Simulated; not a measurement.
# BH₂Cl (singlet): PBE, r2SCAN, PBE0, B3LYP, wB97M-V, B2PLYP, RPA-PBE over vertical spin and charge gaps, cc-pVTZ

Aim: run BH₂Cl (singlet) with these functionals over vertical spin and charge gaps, and hold them against the top wave-function level at the same points.

Program: an electronic-structure code, Gaussian basis. Level of theory: cc-pVTZ, all electrons in the functionals, frozen cores in the correlation of double hybrids and RPA. These are calculated values, not measurements.

Plan: PBE, r2SCAN, PBE0, B3LYP, wB97M-V, B2PLYP, RPA-PBE, at charge 0, singlet; charge 0, triplet; charge 1, doublet.

7 further runs of the same task are left out: 4 for a known fault of the program, 3 set aside as unsound or not needed.

### Step 1. The system

The geometry is a PBE0/def2-TZVP stationary point (not a proven minimum).

4 atoms, charge 0, spin multiplicity 1.

Atoms are counted from 1 here; the program's logs count them from 0.

Bond lengths: B1–Cl2 1.733 Å, B1–H3 1.190 Å, B1–H4 1.190 Å. Angles: Cl2–B1–H3 118.1°, Cl2–B1–H4 118.1°, H3–B1–H4 123.8°.

No dispersion term is added; wB97M-V holds VV10 nonlocal correlation. B3LYP takes the VWN-RPA correlation.

The geometry shown and the zero of energy belong to the point charge 0, singlet. The yardstick, UCCSDT(Q), and other wave-function levels (R restricted, U unrestricted, valence and pair active spaces) come from earlier runs.

### Step 2. PBE, charge 0, singlet

in.yaml

```yaml
crystal:
  periodic: [false, false, false]
  atoms:
    - {symbol: B, position_ang: [0.000000, 0.000000, 1.249289]}
    - {symbol: Cl, position_ang: [0.000000, 0.000000, -0.483890]}
    - {symbol: H, position_ang: [0.000000, 1.049651, 1.810265]}
    - {symbol: H, position_ang: [0.000000, -1.049651, 1.810265]}
basis:
  gaussian: {orbitals: cc-pVTZ}
hamiltonian: {xc: {name: PBE}}
output: {orbitals: {seedname: orbitals}}
```

Started as:

```console
$ dft run in.yaml --threads 1 --pin off --events-out ev --progress --plain --max-ram 4096MiB --backend cpu
```

Output:

```text
Functional definition: PBE
  name "PBE"
  cite "Perdew, Burke & Ernzerhof, Phys. Rev. Lett. 77, 3865 (1996) doi:10.1103/PhysRevLett.77.3865"
  parent pbe
  parameter kappa = 0.804
  parameter beta = 0.06672455060314922
  exchange = pbe_x(kappa = kappa, mu = beta*pi^2/3)
  correlation = pbe_c(beta = beta)
605 factors; their error is unknown
mean field evaluation 1: about -13223.9819 eV, gradient 2.6e1 eV
mean field evaluation 2: about -13222.0153 eV, gradient 3.6e1 eV
mean field evaluation 4: about -13226.2175 eV, gradient 1.2e0 eV
mean field evaluation 8: about -13226.2026 eV, gradient 4.7e-2 eV
mean field -13226.20263639 eV, -486.0539818451 hartree, gradient 7.5e-5 eV, S^2 0.000000; 0 other end points of the search recorded, 0 dependent functions left out
reference -13226.20266714 eV, -486.0539829754 hartree; 12, 12 occupied and 80, 80 virtual orbitals, 605 factors
Total energy: -13226.20266714 eV, -486.0539829754 hartree
```

Wall time 0.6 s (1 thread of AMD EPYC 7R13, shared host).

### Step 3. PBE, charge 0, triplet

in.yaml, as its differences from that of step 2:

```diff
@@ -9,2 +9,3 @@
   gaussian: {orbitals: cc-pVTZ}
+magnetization: {spin_polarized: true, initial_magnetization: 2}
 hamiltonian: {xc: {name: PBE}}
```

Started as:

```console
$ dft run in.yaml --threads 2 --pin off --events-out ev --progress --plain --max-ram 24576MiB --backend cuda --devices 0, --max-vram 18GiB
```

Output:

```text
Functional definition: PBE
  name "PBE"
  cite "Perdew, Burke & Ernzerhof, Phys. Rev. Lett. 77, 3865 (1996) doi:10.1103/PhysRevLett.77.3865"
  parent pbe
  parameter kappa = 0.804
  parameter beta = 0.06672455060314922
  exchange = pbe_x(kappa = kappa, mu = beta*pi^2/3)
  correlation = pbe_c(beta = beta)
605 factors; their error is unknown
mean field evaluation 1: about -13214.5173 eV, gradient 3.3e1 eV
mean field evaluation 2: about -13200.3038 eV, gradient 5.6e1 eV
mean field evaluation 4: about -13221.9534 eV, gradient 1.6e0 eV
mean field evaluation 8: about -13221.9700 eV, gradient 5.9e-2 eV
mean field evaluation 16: about -13221.9548 eV, gradient 1.0e-5 eV
mean field evaluation 32: about -13221.2446 eV, gradient 9.8e0 eV
mean field -13221.95482363 eV, -485.8978776054 hartree, gradient 9.6e-6 eV, S^2 2.003237; 3 other end points of the search recorded, 0 dependent functions left out
reference -13221.95485808 eV, -485.8978788716 hartree; 13, 11 occupied and 79, 81 virtual orbitals, 605 factors
Total energy: -13221.95485808 eV, -485.8978788716 hartree
```

Run time: 6.5 s. Hardware: 1 × H100 (card shared with other runs) with 2 threads of AMD EPYC 7R13, shared host; peak host memory 0.74 GiB.

From the report: ⟨S²⟩ of the determinant 2.003 (pure triplet: 2.00).

From charge 0, singlet: +409.9 kJ/mol.

### Step 4. PBE, charge 1, doublet

in.yaml, as its differences from that of step 3:

```diff
@@ -9,3 +9,4 @@
   gaussian: {orbitals: cc-pVTZ}
-magnetization: {spin_polarized: true, initial_magnetization: 2}
+total_charge: 1
+magnetization: {spin_polarized: true, initial_magnetization: 1}
 hamiltonian: {xc: {name: PBE}}
```

Same command.

Output:

```text
Functional definition: PBE
  name "PBE"
  cite "Perdew, Burke & Ernzerhof, Phys. Rev. Lett. 77, 3865 (1996) doi:10.1103/PhysRevLett.77.3865"
  parent pbe
  parameter kappa = 0.804
  parameter beta = 0.06672455060314922
  exchange = pbe_x(kappa = kappa, mu = beta*pi^2/3)
  correlation = pbe_c(beta = beta)
605 factors; their error is unknown
mean field evaluation 1: about -13212.4347 eV, gradient 2.1e1 eV
mean field evaluation 2: about -13208.1097 eV, gradient 3.1e1 eV
mean field evaluation 4: about -13215.1477 eV, gradient 2.0e0 eV
mean field evaluation 8: about -13215.1525 eV, gradient 5.2e-2 eV
mean field evaluation 16: about -13212.5666 eV, gradient 9.3e0 eV
mean field -13215.15247257 eV, -485.6478958148 hartree, gradient 7.2e-5 eV, S^2 0.752758; 0 other end points of the search recorded, 0 dependent functions left out
reference -13215.15250046 eV, -485.6478968398 hartree; 12, 11 occupied and 80, 81 virtual orbitals, 605 factors
Total energy: -13215.15250046 eV, -485.6478968398 hartree
```

Run time: 8 s. Hardware: 1 × H100 (card shared with other runs) with 2 threads of AMD EPYC 7R13, shared host; peak host memory 0.74 GiB.

From the report: ⟨S²⟩ of the determinant 0.753 (pure doublet: 0.75).

From charge 0, singlet: +1066.2 kJ/mol.

### Step 5. r2SCAN, charge 0, singlet

in.yaml, as its differences from that of step 4:

```diff
@@ -9,5 +9,3 @@
   gaussian: {orbitals: cc-pVTZ}
-total_charge: 1
-magnetization: {spin_polarized: true, initial_magnetization: 1}
-hamiltonian: {xc: {name: PBE}}
-output: {orbitals: {seedname: orbitals}}
+hamiltonian: {xc: {name: r2SCAN}}
+output: {forces: true}
```

Started as:

```console
$ dft run in.yaml --threads 1 --pin off --events-out ev --progress --plain --max-ram 4096MiB --backend cpu
```

Output (excerpt; [...] marks lines left out):

```text
Functional definition: r2SCAN
  name "r2SCAN"
  cite "Furness, Kaplan, Ning, Perdew & Sun, J. Phys. Chem. Lett. 11, 8208 (2020) doi:10.1021/acs.jpclett.0c02405"
  cite "Furness, Kaplan, Ning, Perdew & Sun, J. Phys. Chem. Lett. 11, 9248 (2020) doi:10.1021/acs.jpclett.0c03077"
  parent r2scan
[...]
605 factors; their error is unknown
[...]
mean field -13231.29342142 eV, -486.2410647444 hartree, gradient 3.6e-5 eV, S^2 0.000000; 0 other end points of the search recorded, 0 dependent functions left out
[...]
reference -13231.29342996 eV, -486.2410650582 hartree; 12, 12 occupied and 80, 80 virtual orbitals, 605 factors
Total energy: -13231.29342996 eV, -486.2410650582 hartree
Atom 0 at     0.000000     0.000000     1.249289 Å, force    -0.000000     0.000000     0.210051 eV/Å
Atom 1 at     0.000000     0.000000    -0.483890 Å, force     0.000000    -0.000000    -0.167424 eV/Å
Atom 2 at     0.000000     1.049651     1.810265 Å, force     0.000000    -0.043344    -0.021314 eV/Å
Atom 3 at     0.000000    -1.049651     1.810265 Å, force     0.000000     0.043344    -0.021314 eV/Å
Dipole moment:     0.000000    -0.000000     0.105561 e Å
```

It took 1.4 s on 1 thread of AMD EPYC 7R13, shared host.

### Step 6. r2SCAN, charge 0, triplet

in.yaml, as its differences from that of step 5:

```diff
@@ -9,3 +9,3 @@
   gaussian: {orbitals: cc-pVTZ}
+magnetization: {spin_polarized: true, initial_magnetization: 2}
 hamiltonian: {xc: {name: r2SCAN}}
-output: {forces: true}
```

Started as:

```console
$ dft run in.yaml --threads 2 --pin off --events-out ev --progress --plain --max-ram 24576MiB --backend cuda --devices 0, --max-vram 18GiB
```

Output:

```text
Functional definition: r2SCAN
  name "r2SCAN"
  cite "Furness, Kaplan, Ning, Perdew & Sun, J. Phys. Chem. Lett. 11, 8208 (2020) doi:10.1021/acs.jpclett.0c02405"
  cite "Furness, Kaplan, Ning, Perdew & Sun, J. Phys. Chem. Lett. 11, 9248 (2020) doi:10.1021/acs.jpclett.0c03077"
  parent r2scan
  parameter k0 = 0.174
  parameter k1 = 0.065
  parameter a1 = 4.9479
  exchange = r2scan_x(k0 = k0, k1 = k1, a1 = a1)
  correlation = r2scan_c
605 factors; their error is unknown
mean field evaluation 1: about -13221.0342 eV, gradient 2.9e1 eV
mean field evaluation 2: about -13211.5290 eV, gradient 4.8e1 eV
mean field evaluation 4: about -13226.9843 eV, gradient 1.5e0 eV
mean field evaluation 8: about -13226.9826 eV, gradient 1.5e-1 eV
mean field evaluation 16: about -13224.1209 eV, gradient 1.2e1 eV
mean field evaluation 32: about -13226.3539 eV, gradient 9.3e0 eV
mean field -13226.98264370 eV, -486.0826465852 hartree, gradient 6.8e-5 eV, S^2 2.008014; 3 other end points of the search recorded, 0 dependent functions left out
reference -13226.98265492 eV, -486.0826469976 hartree; 13, 11 occupied and 79, 81 virtual orbitals, 605 factors
Total energy: -13226.98265492 eV, -486.0826469976 hartree
```

It took 8 s on 1 × H100 (card shared with other runs) with 2 threads of AMD EPYC 7R13, shared host; peak host memory 0.76 GiB.

From the report: ⟨S²⟩ of the determinant 2.008 (pure triplet: 2.00).

From charge 0, singlet: +415.9 kJ/mol.

### Step 7. r2SCAN, charge 1, doublet

in.yaml, as its differences from that of step 6:

```diff
@@ -9,3 +9,4 @@
   gaussian: {orbitals: cc-pVTZ}
-magnetization: {spin_polarized: true, initial_magnetization: 2}
+total_charge: 1
+magnetization: {spin_polarized: true, initial_magnetization: 1}
 hamiltonian: {xc: {name: r2SCAN}}
```

Same command.

Output:

```text
Functional definition: r2SCAN
  name "r2SCAN"
  cite "Furness, Kaplan, Ning, Perdew & Sun, J. Phys. Chem. Lett. 11, 8208 (2020) doi:10.1021/acs.jpclett.0c02405"
  cite "Furness, Kaplan, Ning, Perdew & Sun, J. Phys. Chem. Lett. 11, 9248 (2020) doi:10.1021/acs.jpclett.0c03077"
  parent r2scan
  parameter k0 = 0.174
  parameter k1 = 0.065
  parameter a1 = 4.9479
  exchange = r2scan_x(k0 = k0, k1 = k1, a1 = a1)
  correlation = r2scan_c
605 factors; their error is unknown
mean field evaluation 1: about -13218.2282 eV, gradient 1.8e1 eV
mean field evaluation 2: about -13216.5579 eV, gradient 2.3e1 eV
mean field evaluation 4: about -13220.1177 eV, gradient 1.4e0 eV
mean field evaluation 8: about -13220.1117 eV, gradient 4.9e-2 eV
mean field evaluation 16: about -13220.1117 eV, gradient 4.4e-5 eV
mean field -13220.11170126 eV, -485.8301441076 hartree, gradient 4.4e-5 eV, S^2 0.756453; 0 other end points of the search recorded, 0 dependent functions left out
reference -13220.11171110 eV, -485.8301444695 hartree; 12, 11 occupied and 80, 81 virtual orbitals, 605 factors
Total energy: -13220.11171110 eV, -485.8301444695 hartree
```

It took 7.5 s on 1 × H100 (card shared with other runs) with 2 threads of AMD EPYC 7R13, shared host; peak host memory 0.75 GiB.

From the report: ⟨S²⟩ of the determinant 0.756 (pure doublet: 0.75).

From charge 0, singlet: +1078.9 kJ/mol.

### Step 8. PBE0, charge 0, singlet

in.yaml, as its differences from that of step 7:

```diff
@@ -9,4 +9,3 @@
   gaussian: {orbitals: cc-pVTZ}
-total_charge: 1
-magnetization: {spin_polarized: true, initial_magnetization: 1}
-hamiltonian: {xc: {name: r2SCAN}}
+hamiltonian: {xc: {name: PBE0}}
+output: {forces: true, orbitals: {seedname: orbitals}}
```

Started as:

```console
$ dft run in.yaml --threads 1 --pin off --events-out ev --progress --plain --max-ram 4096MiB --backend cpu
```

Output (excerpt; [...] marks lines left out):

```text
Functional definition: PBE0
  name "PBE0"
  cite "Adamo & Barone, J. Chem. Phys. 110, 6158 (1999) doi:10.1063/1.478522"
  cite "Perdew, Burke & Ernzerhof, Phys. Rev. Lett. 77, 3865 (1996) doi:10.1103/PhysRevLett.77.3865"
  parent pbe
[...]
631 factors; their error is unknown
[...]
mean field -13227.49817321 eV, -486.1015919451 hartree, gradient 2.2e-5 eV, S^2 0.000000; 0 other end points of the search recorded, 0 dependent functions left out
[...]
reference -13227.49819664 eV, -486.1015928061 hartree; 12, 12 occupied and 80, 80 virtual orbitals, 631 factors
Total energy: -13227.49819664 eV, -486.1015928061 hartree
Atom 0 at     0.000000     0.000000     1.249289 Å, force    -0.000000    -0.000000     0.091406 eV/Å
Atom 1 at     0.000000     0.000000    -0.483890 Å, force     0.000000     0.000000    -0.069376 eV/Å
Atom 2 at     0.000000     1.049651     1.810265 Å, force     0.000000    -0.019980    -0.011015 eV/Å
Atom 3 at     0.000000    -1.049651     1.810265 Å, force    -0.000000     0.019980    -0.011015 eV/Å
Dipole moment:     0.000000    -0.000000     0.114227 e Å
```

Run time: 1 s. Hardware: 1 thread of AMD EPYC 7R13, shared host.

### Step 9. PBE0, charge 0, triplet

in.yaml, as its differences from that of step 8:

```diff
@@ -9,3 +9,4 @@
   gaussian: {orbitals: cc-pVTZ}
+magnetization: {spin_polarized: true, initial_magnetization: 2}
 hamiltonian: {xc: {name: PBE0}}
-output: {forces: true, orbitals: {seedname: orbitals}}
+output: {orbitals: {seedname: orbitals}}
```

Started as:

```console
$ dft run in.yaml --threads 2 --pin off --events-out ev --progress --plain --max-ram 24576MiB --backend cuda --devices 0, --max-vram 18GiB
```

Output:

```text
Functional definition: PBE0
  name "PBE0"
  cite "Adamo & Barone, J. Chem. Phys. 110, 6158 (1999) doi:10.1063/1.478522"
  cite "Perdew, Burke & Ernzerhof, Phys. Rev. Lett. 77, 3865 (1996) doi:10.1103/PhysRevLett.77.3865"
  parent pbe
  parameter a = 0.25
  parameter kappa = 0.804
  parameter beta = 0.06672455060314922
  exchange = (1 - a)*pbe_x(kappa = kappa, mu = beta*pi^2/3) + a*exact_x
  correlation = pbe_c(beta = beta)
631 factors; their error is unknown
mean field evaluation 1: about -13218.9543 eV, gradient 2.4e1 eV
mean field evaluation 2: about -13214.4749 eV, gradient 3.6e1 eV
mean field evaluation 4: about -13222.8742 eV, gradient 1.2e0 eV
mean field evaluation 8: about -13222.9604 eV, gradient 1.9e-1 eV
mean field evaluation 16: about -13222.9605 eV, gradient 1.7e-5 eV
mean field -13222.96046790 eV, -485.9348343508 hartree, gradient 1.7e-5 eV, S^2 2.006031; 1 other end points of the search recorded, 0 dependent functions left out
reference -13222.96049349 eV, -485.9348352912 hartree; 13, 11 occupied and 79, 81 virtual orbitals, 631 factors
Total energy: -13222.96049349 eV, -485.9348352912 hartree
```

Run time: 11 s. Hardware: 1 × H100 (card shared with other runs) with 2 threads of AMD EPYC 7R13, shared host; peak host memory 0.75 GiB.

From the report: ⟨S²⟩ of the determinant 2.006 (pure triplet: 2.00).

From charge 0, singlet: +437.8 kJ/mol.

### Step 10. PBE0, charge 1, doublet

in.yaml, as its differences from that of step 9:

```diff
@@ -9,3 +9,4 @@
   gaussian: {orbitals: cc-pVTZ}
-magnetization: {spin_polarized: true, initial_magnetization: 2}
+total_charge: 1
+magnetization: {spin_polarized: true, initial_magnetization: 1}
 hamiltonian: {xc: {name: PBE0}}
```

Same command.

Output:

```text
Functional definition: PBE0
  name "PBE0"
  cite "Adamo & Barone, J. Chem. Phys. 110, 6158 (1999) doi:10.1063/1.478522"
  cite "Perdew, Burke & Ernzerhof, Phys. Rev. Lett. 77, 3865 (1996) doi:10.1103/PhysRevLett.77.3865"
  parent pbe
  parameter a = 0.25
  parameter kappa = 0.804
  parameter beta = 0.06672455060314922
  exchange = (1 - a)*pbe_x(kappa = kappa, mu = beta*pi^2/3) + a*exact_x
  correlation = pbe_c(beta = beta)
631 factors; their error is unknown
mean field evaluation 1: about -13214.9278 eV, gradient 1.5e1 eV
mean field evaluation 2: about -13215.5768 eV, gradient 1.0e1 eV
mean field evaluation 4: about -13216.1095 eV, gradient 1.1e0 eV
mean field evaluation 8: about -13216.1883 eV, gradient 7.0e-2 eV
mean field evaluation 16: about -13215.1512 eV, gradient 6.3e0 eV
mean field -13216.18829629 eV, -485.6859616343 hartree, gradient 3.8e-5 eV, S^2 0.755809; 1 other end points of the search recorded, 0 dependent functions left out
reference -13216.18831714 eV, -485.6859624008 hartree; 12, 11 occupied and 80, 81 virtual orbitals, 631 factors
Total energy: -13216.18831714 eV, -485.6859624008 hartree
```

It took 6 s on 1 × H100 (card shared with other runs) with 2 threads of AMD EPYC 7R13, shared host; peak host memory 0.76 GiB.

From the report: ⟨S²⟩ of the determinant 0.756 (pure doublet: 0.75).

From charge 0, singlet: +1091.2 kJ/mol.

Orbitals, density, ELF and potential are computed afterwards from the orbital file.

Frontier orbitals at PBE0/cc-pVTZ (alpha spin), with the share of their density that lies nearest to each atom:

```tsv
orbital	energy (eV)	lies on
HOMO	-17.58	Cl2 41 %; H3, H4 about 24 % each; B1 11 %
LUMO	-9.02	B1 60 %; H3, H4 about 13 % each; Cl2 13 %
```

ELF in a plane through or near 4 of the atoms.

Ten even steps from '0' (0.00) to '9' (1.00):
```
0000000000000000000000000000
0000000000000000000000000000
0000000000000000000000000000
0000000000000023431000000000
0000000000000289998400000000
0000001111000499999830000000
0000034554312599999961000000
0000257776543699999961000000
0001478755776589999730000000
0002587276387173675310000000
0002587287387172675210000000
0001478755676579999730000000
0000257776543699999961000000
0000034554312599999961000000
0000001111000499999830000000
0000000000000289998410000000
0000000000000023431000000000
0000000000000000000000000000
0000000000000000000000000000
0000000000000000000000000000
```
The map spans 8.4 Å across and 7.3 Å up, centred on the molecule. Atoms in the plane (x, y in Å): B1 (0.2, 0.0), Cl2 (-1.6, 0.0), H3 (0.7, 1.0), H4 (0.7, -1.0).

log10 of the density (e/Å³) in the same plane.

Ten even steps from '0' (-4.0) to '9' (1.8):
```
0000000000000000000000000000
0000000000000000000000000000
0000000000000011110000000000
0000001111111222222110000000
0000122222223344433221000000
0001223333333445544321000000
0012344555544566655432100000
0122345566555567765432100000
0123456777666666665432100000
0123467799776787655432100000
0123467799776787655432100000
0123456777666666665432100000
0122345566555567765432100000
0012344555544566655432100000
0001223333333445544321000000
0000122222223344433221000000
0000001111111222222110000000
0000000000000011110000000000
0000000000000000000000000000
0000000000000000000000000000
```
The map spans 8.4 Å across and 7.3 Å up, centred on the molecule. Atoms in the plane (x, y in Å): B1 (0.2, 0.0), Cl2 (-1.6, 0.0), H3 (0.7, 1.0), H4 (0.7, -1.0).

On the surface of density 0.002 e/bohr³ the electrostatic potential runs from 5.95 V near Cl2 to 8.03 V near B1.

The spin density lies nearest to Cl2 61 %; H3, H4 about 16 % each; B1 7 % (both signs).

### Step 11. B3LYP, charge 0, singlet

in.yaml, as its differences from that of step 10:

```diff
@@ -9,5 +9,2 @@
   gaussian: {orbitals: cc-pVTZ}
-total_charge: 1
-magnetization: {spin_polarized: true, initial_magnetization: 1}
-hamiltonian: {xc: {name: PBE0}}
-output: {orbitals: {seedname: orbitals}}
+hamiltonian: {xc: {name: B3LYP}}
```

Started as:

```console
$ dft run in.yaml --threads 1 --pin off --events-out ev --progress --plain --max-ram 4096MiB --backend cpu
```

Output:

```text
Functional definition: B3LYP
  name "B3LYP"
  cite "Stephens, Devlin, Chabalowski & Frisch, J. Phys. Chem. 98, 11623 (1994) doi:10.1021/j100096a001"
  cite "Becke, Phys. Rev. A 38, 3098 (1988) doi:10.1103/PhysRevA.38.3098"
  cite "Lee, Yang & Parr, Phys. Rev. B 37, 785 (1988) doi:10.1103/PhysRevB.37.785"
  cite "Vosko, Wilk & Nusair, Can. J. Phys. 58, 1200 (1980) doi:10.1139/p80-159"
  parameter a0 = 0.2
  parameter ax = 0.72
  parameter ac = 0.81
  exchange = (1 - a0 - ax)*slater_x + ax*b88_x + a0*exact_x
  correlation = (1 - ac)*vwn_rpa_c + ac*lyp_c
620 factors; their error is unknown
mean field evaluation 1: about -13232.3402 eV, gradient 1.7e1 eV
mean field evaluation 2: about -13232.4017 eV, gradient 1.7e1 eV
mean field evaluation 4: about -13233.3147 eV, gradient 7.1e-1 eV
mean field evaluation 8: about -13233.3680 eV, gradient 3.1e-1 eV
mean field -13233.36809093 eV, -486.3173074424 hartree, gradient 4.6e-5 eV, S^2 0.000000; 0 other end points of the search recorded, 0 dependent functions left out
reference -13233.36829485 eV, -486.3173149367 hartree; 12, 12 occupied and 80, 80 virtual orbitals, 620 factors
Total energy: -13233.36829485 eV, -486.3173149367 hartree
```

Wall time 0.78 s (1 thread of AMD EPYC 7R13, shared host).

### Step 12. B3LYP, charge 0, triplet

in.yaml, as its differences from that of step 11:

```diff
@@ -9,2 +9,3 @@
   gaussian: {orbitals: cc-pVTZ}
+magnetization: {spin_polarized: true, initial_magnetization: 2}
 hamiltonian: {xc: {name: B3LYP}}
```

Started as:

```console
$ dft run in.yaml --threads 2 --pin off --events-out ev --progress --plain --max-ram 24576MiB --backend cuda --devices 0, --max-vram 18GiB
```

Output (excerpt; [...] marks lines left out):

```text
Functional definition: B3LYP
  name "B3LYP"
  cite "Stephens, Devlin, Chabalowski & Frisch, J. Phys. Chem. 98, 11623 (1994) doi:10.1021/j100096a001"
  cite "Becke, Phys. Rev. A 38, 3098 (1988) doi:10.1103/PhysRevA.38.3098"
  cite "Lee, Yang & Parr, Phys. Rev. B 37, 785 (1988) doi:10.1103/PhysRevB.37.785"
  cite "Vosko, Wilk & Nusair, Can. J. Phys. 58, 1200 (1980) doi:10.1139/p80-159"
[...]
620 factors; their error is unknown
[...]
mean field -13228.74931153 eV, -486.1475704304 hartree, gradient 1.7e-5 eV, S^2 2.005229; 1 other end points of the search recorded, 0 dependent functions left out
reference -13228.74952423 eV, -486.1475782469 hartree; 13, 11 occupied and 79, 81 virtual orbitals, 620 factors
Total energy: -13228.74952423 eV, -486.1475782469 hartree
```

Run time: 9 s. Hardware: 1 × H100 (card shared with other runs) with 2 threads of AMD EPYC 7R13, shared host; peak host memory 0.75 GiB.

From the report: ⟨S²⟩ of the determinant 2.005 (pure triplet: 2.00).

From charge 0, singlet: +445.6 kJ/mol.

(Part 1 of 2 ends here.)
